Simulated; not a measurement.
hcp Os, treated with PBE (PAW).

Run with plane-wave cutoff 520 eV, 30×30×16 k mesh (along the axes of the cell as run), Fermi–Dirac smearing of width 0.068 eV, no spin polarisation, scalar-relativistic PAW data made under PBE.

Computed at the level's own relaxed cell.

Elastic tensor (GPa, Voigt notation, ions relaxed):

```
  730.6   219.9   214.8     0.0     0.0     0.0
  219.9   730.6   214.8     0.0     0.0     0.0
  214.8   214.8   821.4     0.0     0.0     0.0
    0.0     0.0     0.0   257.6     0.0     0.0
    0.0     0.0     0.0     0.0   257.6     0.0
    0.0     0.0     0.0     0.0     0.0   255.4
```

### Question
Work out the Voigt, Reuss and Hill averages of the bulk and shear moduli, Young's modulus and Poisson's ratio from the printed constants.

### Answer
K_V = [C11 + C22 + C33 + 2(C12 + C13 + C23)]/9 = [2282.6 + 2 × 649.5]/9 = 398.0 GPa. G_V = [2282.6 − 649.5 + 3 × 770.6]/15 = 263.0 GPa. From the compliances S = C⁻¹, K_R = 397.0 and G_R = 262.3 GPa. Hill means: K = 397.5, G = 262.6 GPa. E = 9KG/(3K + G) = 646 GPa, ν = (3K − 2G)/(6K + 2G) = 0.23, K/G = 1.51.

Measured, for comparison: elastic constant C11 763 GPa, elastic constant C12 228 GPa, elastic constant C44 269 GPa, elastic constant C33 843 GPa (0 K, extrapolated to 0 K (read from the set's bulk modulus against, 405 at 300 K); as tabulated in Liu et al. (2023), arXiv:2002.00005). Computed less measured: elastic constant C11 -4.2 %, elastic constant C12 -3.5 %, elastic constant C44 -4.1 %, elastic constant C33 -2.6 %.

Spin–orbit coupling is not included.
